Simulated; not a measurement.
In plane-wave PAW r²SCAN, Cr in the bcc (W type) structure (Im-3m) relaxes to a = 2.962 Å.

Electronic character: metallic (no gap). The magnetic state found is antiferromagnetic.

Measured, for comparison: a (Å) 2.877 [static lattice; 0 K; as given in H. Levämäki, M. P. J. Punkkinen, K. Kokko et al., Physical Review B (2014), arXiv:1402.3671] against 2.962. The calculation is for a static lattice.

Symmetry was held in the r²SCAN relaxation, as lowered by the spin order. Spin order of the final state: antiferromagnetic, chosen from 4 collinear starts compared on coarse meshes (ties went to the first, and starts can fall back to one state), not a proven ground state. Textbook magnetic order: a spin-density-wave antiferromagnet. Other orbital occupations within this spin state were not tried. For itinerant 3d metals, meta-GGAs of the SCAN family and hybrids are commonly reported to give too large moments.

Potentials: the earlier of the program's two PAW sets. The files were generated under PBE; for other functionals the program regenerates the frozen cores, and for LDA and PBEsol the local potential too.
